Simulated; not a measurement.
**SiF− (singlet): correlated methods under varied settings at distance Si1–F2 = 2.349 Å**

Aim: run SiF− (singlet) at one geometry under a spread of methods and options, and see what each costs and gives.

Program: an electronic-structure code, Gaussian basis. Level of theory: the settings change from run to run. These are calculated values, not measurements.

35 further runs of the same task are left out: 18 for a known fault of the program, 2 for a mislabelled method, 9 that didn't finish, 6 set aside as unsound or not needed.

**1. The geometry**

The geometry derives from a PBE0/def2-TZVPD stationary point (not a proven minimum). One bond is set to the value named and the two fragments are kept rigid.

2 atoms, charge -1, spin multiplicity 1.

Atoms are counted from 1 here; the program's logs count them from 0.

No contacts short enough for the rule that draws bonds.

**2. BCCD on UHF/STO-3G**

The input, in.yaml:

```yaml
crystal:
  periodic: [false, false, false]
  atoms:
    - {symbol: Si, position_ang: [0.000000, 0.000000, 0.000000]}
    - {symbol: F, position_ang: [0.000000, 0.000000, 2.349000]}
basis:
  gaussian: {orbitals: STO-3G}
total_charge: -1
magnetization: {spin_polarized: true, initial_magnetization: 0}
correlation: {method: bccd, electrons: all, diis_vectors: 1}
```

Launch:

```sh
$ dft run in.yaml --threads 1 --pin off --events-out ev --progress --plain --max-ram 2393MiB
```

Standard output:

```text
Functional definition: HF
  name "HF"
  cite "Fock, Z. Phys. 61, 126 (1930) doi:10.1007/BF01340294"
  parent pbe
  exchange = exact_x
  correlation = 0
161 factors; integrals over basis functions are off by at most 2.1e-5 eV
mean field evaluation 1: about -10425.7584 eV, gradient 3.7e0 eV
mean field evaluation 2: about -10425.7749 eV, gradient 3.7e0 eV
mean field evaluation 4: about -10426.0301 eV, gradient 3.4e-1 eV
mean field evaluation 8: about -10426.0336 eV, gradient 3.0e-6 eV
mean field evaluation 16: about -10426.0270 eV, gradient 2.6e-1 eV
mean field evaluation 32: about -10426.1535 eV, gradient 5.5e-1 eV
mean field evaluation 64: about -10426.0336 eV, gradient 7.0e-4 eV
mean field evaluation 96: about -10424.8991 eV, gradient 2.5e-2 eV
mean field evaluation 128: about -10423.3276 eV, gradient 8.9e0 eV
mean field evaluation 160: about -10426.1728 eV, gradient 3.2e0 eV
mean field evaluation 192: about -10426.0341 eV, gradient 1.9e-2 eV
mean field evaluation 224: about -10427.4405 eV, gradient 2.0e0 eV
mean field evaluation 256: about -10426.1639 eV, gradient 2.3e-3 eV
mean field evaluation 288: about -10425.5154 eV, gradient 4.3e-2 eV
mean field evaluation 320: about -10425.5092 eV, gradient 2.0e-2 eV
mean field evaluation 352: about -10424.9797 eV, gradient 9.9e-1 eV
mean field evaluation 384: about -10424.9283 eV, gradient 1.6e-2 eV
mean field evaluation 416: about -10424.8389 eV, gradient 2.4e0 eV
mean field evaluation 448: about -10424.2073 eV, gradient 1.0e-4 eV
mean field evaluation 480: about -10427.5113 eV, gradient 9.8e-4 eV
mean field evaluation 512: about -10425.5154 eV, gradient 1.6e-2 eV
mean field evaluation 544: about -10424.9261 eV, gradient 4.4e-2 eV
mean field evaluation 576: about -10424.8738 eV, gradient 4.5e-1 eV
mean field evaluation 608: about -10422.1084 eV, gradient 6.6e-2 eV
mean field evaluation 640: about -10426.0220 eV, gradient 6.6e-1 eV
mean field evaluation 672: about -10424.9887 eV, gradient 5.9e-5 eV
mean field evaluation 704: about -10424.7207 eV, gradient 8.1e-3 eV
mean field evaluation 736: about -10424.2073 eV, gradient 4.4e-3 eV
mean field evaluation 768: about -10424.9262 eV, gradient 1.4e-3 eV
mean field evaluation 800: about -10427.5114 eV, gradient 3.4e-2 eV
mean field evaluation 832: about -10424.8901 eV, gradient 1.1e-2 eV
mean field evaluation 864: about -10424.8302 eV, gradient 3.1e0 eV
mean field evaluation 896: about -10424.8349 eV, gradient 2.7e0 eV
mean field evaluation 928: about -10424.8552 eV, gradient 2.8e0 eV
mean field evaluation 960: about -10424.5320 eV, gradient 1.5e0 eV
mean field evaluation 992: about -10424.9399 eV, gradient 2.3e-2 eV
mean field -10427.64744155 eV, -383.2089753636 hartree, gradient 2.3e-6 eV, S^2 1.317302; 23 other end points of the search recorded, 0 dependent functions left out
determinant -10427.64744155 eV, -383.2089753636 hartree, with singles and doubles -10428.98841254 eV, -383.2582551385 hartree
determinant -10426.16394168 eV, -383.1544577489 hartree, with singles and doubles -10427.65655818 eV, -383.2093103938 hartree
determinant -10426.03357692 eV, -383.1496669324 hartree, with singles and doubles -10427.63818118 eV, -383.2086350513 hartree
determinant -10425.51540125 eV, -383.1306243277 hartree, with singles and doubles -10426.29214676 eV, -383.1591691989 hartree
determinant -10424.98873769 eV, -383.1112697991 hartree, with singles and doubles -10425.12844398 eV, -383.1164039105 hartree
determinant -10424.92619137 eV, -383.1089712639 hartree, with singles and doubles -10424.21744362 eV, -383.0829252646 hartree
determinant -10424.88576842 eV, -383.1074857482 hartree, with singles and doubles -10424.79672543 eV, -383.1042134786 hartree
determinant -10424.88482374 eV, -383.1074510316 hartree, with singles and doubles -10424.12738209 eV, -383.0796155646 hartree
determinant -10424.70530094 eV, -383.1008536906 hartree, with singles and doubles -10424.42820372 eV, -383.0906705556 hartree
determinant -10424.20728347 eV, -383.0825518859 hartree, with singles and doubles -10424.61379299 eV, -383.0974908352 hartree
reference -10427.64744155 eV, -383.2089753636 hartree; 12, 12 occupied and 2, 2 virtual orbitals, 161 factors
second order -0.39674478 eV of doubles, -0.00000000 eV of singles
cycle   1  -0.47981761 eV  change   -1.7e-1 eV  update   5.5e-2
cycle   2  -0.75668510 eV  change   -2.8e-1 eV  update   4.9e-2
cycle   3  -0.95421622 eV  change   -2.0e-1 eV  update   4.3e-2
cycle   4  -1.26917817 eV  change   -3.1e-1 eV  update   3.8e-2
cycle   5  -1.26126591 eV  change    7.9e-3 eV  update   3.2e-2
cycle   6  -1.30630525 eV  change   -4.5e-2 eV  update   2.8e-2
cycle   7  -1.40842043 eV  change   -1.0e-1 eV  update   2.4e-2
cycle   8  -1.45092602 eV  change   -4.3e-2 eV  update   2.1e-2
cycle   9  -1.53662702 eV  change   -8.6e-2 eV  update   1.9e-2
cycle  10  -1.68828636 eV  change   -1.5e-1 eV  update   1.8e-2
cycle  11  -1.79221327 eV  change   -1.0e-1 eV  update   1.4e-2
cycle  12  -1.87899609 eV  change   -8.7e-2 eV  update   1.2e-2
cycle  13  -1.91109808 eV  change   -3.2e-2 eV  update   9.6e-3
cycle  14  -1.95366491 eV  change   -4.3e-2 eV  update   8.6e-3
cycle  15  -1.96953208 eV  change   -1.6e-2 eV  update   7.7e-3
cycle  16  -1.99738562 eV  change   -2.8e-2 eV  update   7.1e-3
cycle  17  -2.00357215 eV  change   -6.2e-3 eV  update   6.2e-3
cycle  18  -2.01511503 eV  change   -1.2e-2 eV  update   5.8e-3
cycle  19  -2.01371811 eV  change    1.4e-3 eV  update   5.0e-3
cycle  20  -2.00942142 eV  change    4.3e-3 eV  update   4.6e-3
cycle  21  -2.00423699 eV  change    5.2e-3 eV  update   4.0e-3
cycle  22  -1.99171975 eV  change    1.3e-2 eV  update   3.7e-3
cycle  23  -1.98373906 eV  change    8.0e-3 eV  update   3.2e-3
cycle  24  -1.96884297 eV  change    1.5e-2 eV  update   2.9e-3
cycle  25  -1.96029491 eV  change    8.5e-3 eV  update   2.5e-3
cycle  26  -1.94713188 eV  change    1.3e-2 eV  update   2.2e-3
cycle  27  -1.94052746 eV  change    6.6e-3 eV  update   1.9e-3
cycle  28  -1.93232410 eV  change    8.2e-3 eV  update   1.7e-3
cycle  29  -1.92912988 eV  change    3.2e-3 eV  update   1.5e-3
cycle  30  -1.92601562 eV  change    3.1e-3 eV  update   1.4e-3
cycle  31  -1.92541480 eV  change    6.0e-4 eV  update   1.2e-3
cycle  32  -1.92547392 eV  change   -5.9e-5 eV  update   1.2e-3
cycle  33  -1.92629752 eV  change   -8.2e-4 eV  update   1.1e-3
cycle  34  -1.94463346 eV  change   -1.8e-2 eV  update   1.0e-3
cycle  35  -1.94466217 eV  change   -2.9e-5 eV  update   8.0e-5
cycle  36  -1.94476515 eV  change   -1.0e-4 eV  update   6.5e-5
cycle  37  -1.94477839 eV  change   -1.3e-5 eV  update   3.7e-5
cycle  38  -1.94481449 eV  change   -3.6e-5 eV  update   3.3e-5
cycle  39  -1.94485635 eV  change   -4.2e-5 eV  update   2.9e-5
cycle  40  -1.94490419 eV  change   -4.8e-5 eV  update   2.6e-5
cycle  41  -1.94496827 eV  change   -6.4e-5 eV  update   2.4e-5
cycle  42  -1.94503734 eV  change   -6.9e-5 eV  update   2.1e-5
cycle  43  -1.94511793 eV  change   -8.1e-5 eV  update   1.9e-5
cycle  44  -1.94519075 eV  change   -7.3e-5 eV  update   1.6e-5
cycle  45  -1.94525642 eV  change   -6.6e-5 eV  update   1.4e-5
cycle  46  -1.94530243 eV  change   -4.6e-5 eV  update   1.1e-5
cycle  47  -1.94533438 eV  change   -3.2e-5 eV  update   9.9e-6
cycle  48  -1.94535161 eV  change   -1.7e-5 eV  update   8.6e-6
cycle  49  -1.94536121 eV  change   -9.6e-6 eV  update   7.8e-6
cycle  50  -1.94536443 eV  change   -3.2e-6 eV  update   7.1e-6
cycle  51  -1.94536373 eV  change    7.0e-7 eV  update   6.6e-6
cycle  52  -1.94535967 eV  change    4.1e-6 eV  update   6.0e-6
cycle  53  -1.94535256 eV  change    7.1e-6 eV  update   5.5e-6
cycle  54  -1.94534382 eV  change    8.7e-6 eV  update   5.0e-6
cycle  55  -1.94533334 eV  change    1.0e-5 eV  update   4.5e-6
cycle  56  -1.94532293 eV  change    1.0e-5 eV  update   4.0e-6
cycle  57  -1.94531194 eV  change    1.1e-5 eV  update   3.6e-6
cycle  58  -1.94530191 eV  change    1.0e-5 eV  update   3.3e-6
cycle  59  -1.94529207 eV  change    9.8e-6 eV  update   2.9e-6
WARN: the results are in doubt because among natural orbitals full CI differs from the method by +1.647 eV
Total energy: -10429.59273361 eV, -383.2804635284 hartree
In doubt: among natural orbitals full CI differs from the method by +1.647 eV
```

Run time: 1.4 s. Hardware: 1 thread of Arm Neoverse V2, shared host.

From the report: ⟨S²⟩ of the determinant 1.317 (pure singlet: 0.00); correlation -1.9453 eV; largest double amplitude 1.05. The determinant is far from a pure spin state, so its energy mixes those of several spin states (harmless only where they are near-degenerate, as at dissociation). Mind the lines of doubt at the end of the log.

**3. MP2 on UHF/aug-cc-pVDZ**

The input, in.yaml:

```yaml
crystal:
  periodic: [false, false, false]
  atoms:
    - {symbol: Si, position_ang: [0.000000, 0.000000, 0.000000]}
    - {symbol: F, position_ang: [0.000000, 0.000000, 2.349000]}
basis:
  gaussian: {orbitals: aug-cc-pVDZ}
total_charge: -1
magnetization: {spin_polarized: true, initial_magnetization: 0}
correlation: {method: mp2, electrons: outside_noble_gas}
output: {forces: true}
```

Launched as before.

Standard output:

```text
Functional definition: HF
  name "HF"
  cite "Fock, Z. Phys. 61, 126 (1930) doi:10.1007/BF01340294"
  parent pbe
  exchange = exact_x
  correlation = 0
489 factors; integrals over basis functions are off by at most 8.6e-4 eV
mean field evaluation 1: about -10564.4455 eV, gradient 1.5e1 eV
mean field evaluation 2: about -10564.4559 eV, gradient 1.5e1 eV
mean field evaluation 4: about -10565.9809 eV, gradient 1.4e0 eV
mean field evaluation 8: about -10566.0255 eV, gradient 1.3e-1 eV
mean field evaluation 16: about -10566.0831 eV, gradient 4.2e-1 eV
mean field evaluation 32: about -10566.2246 eV, gradient 6.0e-1 eV
mean field evaluation 64: about -10566.0260 eV, gradient 3.0e-2 eV
mean field evaluation 96: about -10566.4837 eV, gradient 1.9e0 eV
mean field evaluation 128: about -10567.2472 eV, gradient 4.2e-1 eV
mean field evaluation 160: about -10566.0261 eV, gradient 5.8e-4 eV
mean field -10567.25055187 eV, -388.3392950414 hartree, gradient 1.4e-6 eV, S^2 1.041040; 14 other end points of the search recorded, 0 dependent functions left out
6 core orbitals not correlated: weight in the atoms' cores, before any rotation towards them, 1.000 or more for the frozen orbitals, at most 0.000 for the correlated occupied ones
reference -10567.25055187 eV, -388.3392950414 hartree; 6, 6 occupied and 38, 38 virtual orbitals, 489 factors
second order -7.73660153 eV of doubles, -0.00000000 eV of singles
the calculation of the forces begins
Total energy: -10574.98715340 eV, -388.6236099037 hartree
Atom 0 at     0.000000     0.000000     0.000000 Å, force     0.000000     0.000000     2.231102 eV/Å
Atom 1 at     0.000000     0.000000     2.349000 Å, force    -0.000000     0.000000    -2.231102 eV/Å
Dipole moment:     0.000000     0.000000    -0.353256 e Å
```

Wall time 1.6 s (1 thread of Arm Neoverse V2, shared host).

From the report: ⟨S²⟩ of the determinant 1.041 (pure singlet: 0.00). The determinant is far from a pure spin state, so its energy mixes those of several spin states (harmless only where they are near-degenerate, as at dissociation).

**4. CCSD/STO-3G**

The input, in.yaml:

```yaml
crystal:
  periodic: [false, false, false]
  atoms:
    - {symbol: Si, position_ang: [0.000000, 0.000000, 0.000000]}
    - {symbol: F, position_ang: [0.000000, 0.000000, 2.349000]}
basis:
  gaussian: {orbitals: STO-3G}
total_charge: -1
magnetization: {spin_polarized: false}
hamiltonian: {xc: {name: r2SCAN}}
correlation: {method: ccsd, electrons: valence}
accuracy: high
```

Same command.

Standard output:

```text
Functional definition: r2SCAN
  name "r2SCAN"
  cite "Furness, Kaplan, Ning, Perdew & Sun, J. Phys. Chem. Lett. 11, 8208 (2020) doi:10.1021/acs.jpclett.0c02405"
  cite "Furness, Kaplan, Ning, Perdew & Sun, J. Phys. Chem. Lett. 11, 9248 (2020) doi:10.1021/acs.jpclett.0c03077"
  parent r2scan
  parameter k0 = 0.174
  parameter k1 = 0.065
  parameter a1 = 4.9479
  exchange = r2scan_x(k0 = k0, k1 = k1, a1 = a1)
  correlation = r2scan_c
217 factors; integrals over basis functions are off by at most 8.5e-9 eV
mean field evaluation 1: about -10350.5517 eV, gradient 1.3e2 eV
mean field evaluation 2: about -10350.5355 eV, gradient 1.3e2 eV
mean field evaluation 4: about -10339.1732 eV, gradient 1.2e2 eV
mean field evaluation 8: about -10435.5838 eV, gradient 3.2e1 eV
mean field evaluation 16: about -10449.4876 eV, gradient 4.4e-7 eV
mean field evaluation 32: about -10449.4629 eV, gradient 1.8e0 eV
mean field evaluation 64: about -10373.9888 eV, gradient 2.9e1 eV
mean field evaluation 96: about -10449.4952 eV, gradient 8.1e-1 eV
mean field -10449.48759549 eV, -384.0115862171 hartree, gradient 1.0e-8 eV, S^2 0.000000; 3 other end points of the search recorded, 0 dependent functions left out; unrestricted orbitals would lower it
unrestricted determinant -10427.64746586 eV, -383.2089762570 hartree, S^2 1.3175
6 core orbitals not correlated: weight in the atoms' cores, before any rotation towards them, 1.000 or more for the frozen orbitals, at most 0.000 for the correlated occupied ones
reference -10425.30911503 eV, -383.1230434489 hartree; 6, 6 occupied and 2, 2 virtual orbitals, 217 factors
second order -1.74016711 eV of doubles, -0.77628405 eV of singles
cycle   1  -1.30560495 eV  change     1.0e0 eV  update   2.4e-1
cycle   2  -1.94452058 eV  change   -6.4e-1 eV  update   1.7e-1
cycle   3  -2.02511102 eV  change   -8.1e-2 eV  update   3.8e-2
cycle   4  -2.09892289 eV  change   -7.4e-2 eV  update   3.2e-2
cycle   5  -2.17930783 eV  change   -8.0e-2 eV  update   2.4e-2
cycle   6  -2.19924171 eV  change   -2.0e-2 eV  update   1.9e-2
cycle   7  -2.23262051 eV  change   -3.3e-2 eV  update   1.9e-2
cycle   8  -2.40349976 eV  change   -1.7e-1 eV  update   1.8e-2
cycle   9  -2.43512761 eV  change   -3.2e-2 eV  update   1.1e-2
cycle  10  -2.45038762 eV  change   -1.5e-2 eV  update   4.7e-3
cycle  11  -2.46794667 eV  change   -1.8e-2 eV  update   1.6e-3
cycle  12  -2.45580314 eV  change    1.2e-2 eV  update   8.7e-4
cycle  13  -2.46557227 eV  change   -9.8e-3 eV  update   7.9e-4
cycle  14  -2.45837758 eV  change    7.2e-3 eV  update   3.8e-4
cycle  15  -2.46183942 eV  change   -3.5e-3 eV  update   5.2e-4
cycle  16  -2.46293366 eV  change   -1.1e-3 eV  update   1.3e-4
cycle  17  -2.46303499 eV  change   -1.0e-4 eV  update   2.5e-5
cycle  18  -2.46302359 eV  change    1.1e-5 eV  update   5.6e-6
cycle  19  -2.46301164 eV  change    1.2e-5 eV  update   2.3e-6
cycle  20  -2.46300783 eV  change    3.8e-6 eV  update   9.8e-7
cycle  21  -2.46300715 eV  change    6.8e-7 eV  update   3.5e-7
cycle  22  -2.46300763 eV  change   -4.8e-7 eV  update   1.6e-7
cycle  23  -2.46300666 eV  change    9.8e-7 eV  update   9.5e-8
cycle  24  -2.46300576 eV  change    8.9e-7 eV  update   3.2e-7
cycle  25  -2.46300729 eV  change   -1.5e-6 eV  update   2.9e-7
cycle  26  -2.46300777 eV  change   -4.8e-7 eV  update   1.1e-7
cycle  27  -2.46300819 eV  change   -4.2e-7 eV  update   5.6e-8
cycle  28  -2.46300811 eV  change    8.4e-8 eV  update   2.2e-8
cycle  29  -2.46300808 eV  change    2.8e-8 eV  update   7.2e-9
cycle  30  -2.46300807 eV  change    6.1e-9 eV  update   3.8e-9
cycle  31  -2.46300808 eV  change   -7.3e-9 eV  update   1.5e-9
cycle  32  -2.46300808 eV  change    1.1e-9 eV  update  4.0e-10
cycle  33  -2.46300808 eV  change   3.9e-10 eV  update  1.4e-10
WARN: the results are in doubt because among natural orbitals full CI differs from the method by -0.125 eV
Total energy: -10427.77212310 eV, -383.2135573262 hartree
In doubt: among natural orbitals full CI differs from the method by -0.125 eV
```

It took 3.2 s on 1 thread of Arm Neoverse V2, shared host.

From the report: correlation -2.4630 eV; T1 0.041; largest double amplitude 0.97. The orbitals are Kohn-Sham ones, so correlation energy and T1 don't compare with those on Hartree-Fock orbitals. The program marks this result as in doubt; its last lines say why.

**5. NEVPT2(8,6)/def2-SVP**

The input, in.yaml:

```yaml
crystal:
  periodic: [false, false, false]
  atoms:
    - {symbol: Si, position_ang: [0.000000, 0.000000, 0.000000]}
    - {symbol: F, position_ang: [0.000000, 0.000000, 2.349000]}
basis:
  gaussian: {orbitals: def2-SVP}
total_charge: -1
correlation: {method: sc_nevpt2, electrons: outside_noble_gas, active_space: {window: {electrons: 8, orbitals: 6}, states: [{multiplicity: 1, weights: [1, 0.5, 0.5]}, {multiplicity: 3, weights: [1]}], root: 1}}
```

Launched as before.

Standard output:

```text
Functional definition: HF
  name "HF"
  cite "Fock, Z. Phys. 61, 126 (1930) doi:10.1007/BF01340294"
  parent pbe
  exchange = exact_x
  correlation = 0
454 factors; integrals over basis functions are off by at most 9.5e-8 eV
mean field evaluation 1: about -10559.2817 eV, gradient 1.5e1 eV
mean field evaluation 2: about -10559.2797 eV, gradient 1.5e1 eV
mean field evaluation 4: about -10559.7843 eV, gradient 1.1e0 eV
mean field evaluation 8: about -10559.7919 eV, gradient 2.0e-4 eV
mean field evaluation 16: about -10558.6629 eV, gradient 1.1e1 eV
mean field evaluation 32: about -10554.2680 eV, gradient 5.2e1 eV
mean field -10559.79188058 eV, -388.0651939273 hartree, gradient 9.7e-7 eV, S^2 0.000000; 3 other end points of the search recorded, 0 dependent functions left out; unrestricted orbitals would lower it
reference -10559.79188058 eV, -388.0651939273 hartree; 12, 12 occupied and 20, 20 virtual orbitals, 454 factors
state -10560.98330494 eV, -388.1089779649 hartree
state -10560.97842988 eV, -388.1087988099 hartree
state -10560.48997282 eV, -388.0908483440 hartree
state -10560.98330494 eV, -388.1089779649 hartree; corrected -10567.17624264 eV, -388.3365642278 hartree
state -10560.97842988 eV, -388.1087988099 hartree; corrected -10567.18252134 eV, -388.3367949658 hartree
state -10560.48997282 eV, -388.0908483440 hartree; corrected -10566.45484428 eV, -388.3100533270 hartree
state -10562.04115917 eV, -388.1478533909 hartree
state -10562.04115917 eV, -388.1478533909 hartree; corrected -10568.18797716 eV, -388.3737447857 hartree
1 active orbitals were swapped for others, from the solution at -10561.18248430 eV, -388.1162976714 hartree to that at -10561.25248121 eV, -388.1188700106 hartree; typed "places" are swapped only where nearly empty or full, and so, without "given_window_search", are "orbital_numbers", "shells" and a window whose orbitals a file names under [Active]
Total energy: -10567.18252134 eV, -388.3367949658 hartree
```

It took 2 s on 1 thread of Arm Neoverse V2, shared host.

From the report: 117 determinants; active occupations (of the averaged states) 2.00, 1.99, 1.96, 1.04, 0.98, 0.04.

(Continued in part 2 of 2.)
